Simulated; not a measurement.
# BH3Cl (doublet): from Hartree-Fock to the top rungs at distance Cl1–H2 along a hydrogen transfer = 1.839 Å, cc-pVDZ, part 2 of 2

Gaussian basis; cc-pVDZ, core rule «outside noble gas», up to 6 orbitals frozen. Earlier steps stand in the parts before.

## 8. CCSDT(Q) on UHF

File in.yaml:

```yaml
crystal:
  periodic: [false, false, false]
  atoms:
    - {symbol: Cl, position_ang: [-0.865707, 0.000000, 0.000000]}
    - {symbol: H, position_ang: [0.973293, 0.000000, 0.000000]}
    - {symbol: B, position_ang: [2.236293, 0.000000, 0.000000]}
    - {symbol: H, position_ang: [2.745366, 0.000000, 1.077008]}
    - {symbol: H, position_ang: [2.745366, 0.000000, -1.077008]}
basis:
  gaussian: {orbitals: cc-pVDZ}
magnetization: {spin_polarized: true, initial_magnetization: 1}
correlation: {method: ccsdt_q, electrons: outside_noble_gas}
```

On the command line:

```
> dft run in.yaml --threads 1 --pin off --events-out ev --progress --plain --max-ram 2393MiB
```

Output (excerpt; [...] marks lines left out):

```text
Functional definition: HF
  name "HF"
  cite "Fock, Z. Phys. 61, 126 (1930) doi:10.1007/BF01340294"
  parent pbe
[...]
871 factors; integrals over basis functions are off by at most 2.3e-7 eV
[...]
mean field -13220.53473257 eV, -485.8456902215 hartree, gradient 2.1e-6 eV, S^2 0.765733; 12 other end points of the search recorded, 0 dependent functions left out
determinant -13220.53473257 eV, -485.8456902215 hartree, with singles and doubles -13227.40633997 eV, -486.0982171358 hartree
determinant -13219.63237526 eV, -485.8125292021 hartree, with singles and doubles -13226.43967183 eV, -486.0626927371 hartree
determinant -13219.61402570 eV, -485.8118548681 hartree, with singles and doubles -13226.42247423 eV, -486.0620607368 hartree
6 core orbitals not correlated: weight in the atoms' cores, before any rotation towards them, 1.000 or more for the frozen orbitals, at most 0.000 for the correlated occupied ones
reference -13220.53473257 eV, -485.8456902215 hartree; 7, 6 occupied and 34, 35 virtual orbitals, 871 factors
second order -5.78803464 eV of doubles, -0.00000000 eV of singles
cycle   1  -6.60429694 eV  change   -8.2e-1 eV  update   6.4e-2
[...]
cycle  17  -6.99660345 eV  change    4.1e-7 eV  update   1.5e-6
perturbative correction -0.00721635 eV, -0.0002651960 hartree
Total energy: -13227.53855237 eV, -486.1030758520 hartree
```

Wall time 44 s (1 thread of Intel Xeon Platinum 8375C at 2.90GHz, shared host); peak memory 0.56 GiB.

From the report: ⟨S²⟩ of the determinant 0.766 (pure doublet: 0.75); correlation -7.0038 eV; T1 0.013; largest double amplitude 0.05.

## 9. CASSCF and MRCISD+Q, 3 electrons in 3 orbitals

Edit in.yaml of step 8 so:

```diff
@@ -10,3 +10,3 @@
   gaussian: {orbitals: cc-pVDZ}
-magnetization: {spin_polarized: true, initial_magnetization: 1}
-correlation: {method: ccsdt_q, electrons: outside_noble_gas}
+magnetization: {spin_polarized: false, initial_magnetization: 1}
+correlation: {method: fic_mrcisd_q, electrons: outside_noble_gas, active_space: {window: {electrons: 3, orbitals: 3}}}
```

The command is unchanged.

Output (excerpt; [...] marks lines left out):

```text
Functional definition: HF
  name "HF"
  cite "Fock, Z. Phys. 61, 126 (1930) doi:10.1007/BF01340294"
  parent pbe
[...]
455 factors; integrals over basis functions are off by at most 1.5e-3 eV
[...]
mean field -13220.37573509 eV, -485.8398471719 hartree, gradient 2.8e-6 eV, S^2 0.750000; 12 other end points of the search recorded, 0 dependent functions left out
reference -13220.37573509 eV, -485.8398471719 hartree; 13, 12 occupied and 34, 35 virtual orbitals, 455 factors
state -13220.80047268 eV, -485.8554559905 hartree
contracted CI cycle   1: correlation 0.00000000 eV, 0.0000000000 hartree, residual 2.09e1 eV
contracted CI cycle   2: correlation -5.99667779 eV, -0.2203738440 hartree, residual 2.74e0 eV
contracted CI cycle   3: correlation -6.11479995 eV, -0.2247147535 hartree, residual 5.71e-1 eV
contracted CI cycle   4: correlation -6.11991115 eV, -0.2249025865 hartree, residual 1.36e-1 eV
contracted CI cycle   5: correlation -6.12023439 eV, -0.2249144655 hartree, residual 4.16e-2 eV
contracted CI cycle   6: correlation -6.12026753 eV, -0.2249156832 hartree, residual 1.46e-2 eV
contracted CI cycle   7: correlation -6.12027201 eV, -0.2249158480 hartree, residual 5.27e-3 eV
contracted CI cycle   8: correlation -6.12027255 eV, -0.2249158677 hartree, residual 1.75e-3 eV
state -13220.80047268 eV, -485.8554559905 hartree; corrected -13227.49865056 eV, -486.1016094874 hartree
Total energy: -13227.49865056 eV, -486.1016094874 hartree
```

It took 4.4 s on 1 thread of Intel Xeon Platinum 8375C at 2.90GHz, shared host.

From the report: 9 determinants; active occupations 1.98, 1.00, 0.02.

## 10. CASSCF and NEVPT2, 3 electrons in 3 orbitals

Edit in.yaml of step 9 so:

```diff
@@ -11,2 +11,2 @@
 magnetization: {spin_polarized: false, initial_magnetization: 1}
-correlation: {method: fic_mrcisd_q, electrons: outside_noble_gas, active_space: {window: {electrons: 3, orbitals: 3}}}
+correlation: {method: sc_nevpt2, electrons: outside_noble_gas, active_space: {window: {electrons: 3, orbitals: 3}}}
```

The command is unchanged.

Output (excerpt; [...] marks lines left out):

```text
Functional definition: HF
  name "HF"
  cite "Fock, Z. Phys. 61, 126 (1930) doi:10.1007/BF01340294"
  parent pbe
[...]
455 factors; integrals over basis functions are off by at most 1.5e-3 eV
[...]
mean field -13220.37573509 eV, -485.8398471719 hartree, gradient 2.8e-6 eV, S^2 0.750000; 12 other end points of the search recorded, 0 dependent functions left out
reference -13220.37573509 eV, -485.8398471719 hartree; 13, 12 occupied and 34, 35 virtual orbitals, 455 factors
state -13220.80047268 eV, -485.8554559905 hartree
state -13220.80047268 eV, -485.8554559905 hartree; corrected -13226.34665701 eV, -486.0592745053 hartree
Total energy: -13226.34665701 eV, -486.0592745053 hartree
```

It took 4 s on 1 thread of Intel Xeon Platinum 8375C at 2.90GHz, shared host.

From the report: 9 determinants; active occupations 1.98, 1.00, 0.02.

## 11. CASSCF and NEVPT2, 13 electrons in 11 orbitals

Edit in.yaml of step 10 so:

```diff
@@ -11,2 +11,2 @@
 magnetization: {spin_polarized: false, initial_magnetization: 1}
-correlation: {method: sc_nevpt2, electrons: outside_noble_gas, active_space: {window: {electrons: 3, orbitals: 3}}}
+correlation: {method: sc_nevpt2, electrons: outside_noble_gas, active_space: {window: {electrons: 13, orbitals: 11}, shells: [{species: B, l: s, shell: 2}, {species: B, l: p, shell: 2}, {species: Cl, l: s, shell: 3}, {species: Cl, l: p, shell: 3}, {species: H, l: s, shell: 1}]}}
```

The command is unchanged.

Output (excerpt; [...] marks lines left out):

```text
Functional definition: HF
  name "HF"
  cite "Fock, Z. Phys. 61, 126 (1930) doi:10.1007/BF01340294"
  parent pbe
[...]
871 factors; integrals over basis functions are off by at most 2.3e-7 eV
[...]
mean field -13220.37575396 eV, -485.8398478655 hartree, gradient 9.0e-6 eV, S^2 0.750000; 12 other end points of the search recorded, 0 dependent functions left out
reference -13220.37575396 eV, -485.8398478655 hartree; 13, 12 occupied and 34, 35 virtual orbitals, 871 factors
state -13221.82558204 eV, -485.8931280647 hartree
state -13221.82558204 eV, -485.8931280647 hartree; corrected -13226.12108513 eV, -486.0509848917 hartree
Total energy: -13226.12108513 eV, -486.0509848917 hartree
Checks for a lower state left out: starts, orbital_swaps
```

Wall time 16 s (1 thread of Intel Xeon Platinum 8375C at 2.90GHz, shared host).

From the report: 38,280 determinants; active occupations 2.00, 2.00, 2.00, 1.98, 1.98, 1.97, 1.00, 0.02, 0.02, 0.02, 0.01.

## 12. Natural occupations

Natural occupations of the CASSCF valence state about the gap (report; correlated orbitals 3 to 11): 1.999, 1.980, 1.980, 1.975, 1.001, 0.023, 0.019, 0.016, 0.008. The count of effectively unpaired electrons, Σ n²(2 − n)², is 1.01; a single determinant of this spin has 1.

## 13. All levels against the top one

The yardstick is UCCSDT(Q), where the cluster series has nearly closed. Rows without a time come out of other runs: HF, MP2 and CCSD of CCSD(T), CCSDT of CCSDT(Q), CASSCF and MRCISD of the multireference runs.

| method | energy from the lowest RHF (kJ/mol) | from UCCSDT(Q) (kJ/mol) | time |
| --- | --- | --- | --- |
| RHF | 0.0 | +691.1 |  |
| UHF | -15.3 | +675.8 |  |
| RMP2 | -575.4 | +115.7 |  |
| UMP2 | -573.8 | +117.3 |  |
| CISD | -625.0 | +66.1 | 4.9 s |
| RCCSD | -678.1 | +13.0 |  |
| UCCSD | -678.4 | +12.7 |  |
| RCCSD(T) | -688.5 | +2.6 | 7.5 s |
| UCCSD(T) | -688.5 | +2.6 | 3.9 s |
| BCCD(T) | -688.5 | +2.6 | 4.7 s |
| RCCSDT | -690.4 | +0.7 |  |
| UCCSDT | -690.4 | +0.7 |  |
| RCCSDT(Q) | -691.1 | 0.0 | 53 s |
| UCCSDT(Q) | -691.1 | 0 | 44 s |
| CASSCF pair | -41.0 | +650.1 |  |
| NEVPT2 pair | -576.1 | +115.0 | 4 s |
| MRCISD pair | -631.5 | +59.6 |  |
| MRCISD+Q pair | -687.3 | +3.8 | 4.4 s |
| CASSCF valence | -139.9 | +551.2 |  |
| NEVPT2 valence | -554.3 | +136.8 | 16 s |


## 14. What came out

The summary covers parts 1 to 2.

```
                         quantity                                                                  value
   UCCSDT(Q) below the RHF energy                                                             -7.1628 eV
              RMP2 from UCCSDT(Q)                                                          +115.7 kJ/mol
              UMP2 from UCCSDT(Q)                                                          +117.3 kJ/mol
             RCCSD from UCCSDT(Q)                                                           +13.0 kJ/mol
          RCCSD(T) from UCCSDT(Q)                                                            +2.6 kJ/mol
          UCCSD(T) from UCCSDT(Q)                                                            +2.6 kJ/mol
         RCCSDT(Q) from UCCSDT(Q)                                                             0.0 kJ/mol
       NEVPT2 pair from UCCSDT(Q)                                                          +115.0 kJ/mol
     MRCISD+Q pair from UCCSDT(Q)                                                            +3.8 kJ/mol
    NEVPT2 valence from UCCSDT(Q)                                                          +136.8 kJ/mol
levels within 1 kcal/mol (43 meV)  RCCSD(T), UCCSD(T), BCCD(T), RCCSDT, UCCSDT, RCCSDT(Q), MRCISD+Q pair
                    T1 diagnostic                                                                  0.019
   effectively unpaired electrons                                                                   1.01
```

In words: RCCSD(T) misses by +2.6 kJ/mol, 0.4 % of the correlation energy. One determinant dominates. Of the multireference levels listed MRCISD+Q pair comes nearest in total energy (+3.8 kJ/mol), which doesn't show that its space is the better one. These misses are within one basis, not against nature; the frozen cores of restricted and unrestricted runs differ, which can shift their rows.

For cost: RCCSD(T) gets within 2.6 kJ/mol in 7.5 s, where UCCSDT(Q) took 44 s; the quickest level in the cost chart, UCCSD(T), takes 3.9 s and misses by 2.6 kJ/mol.
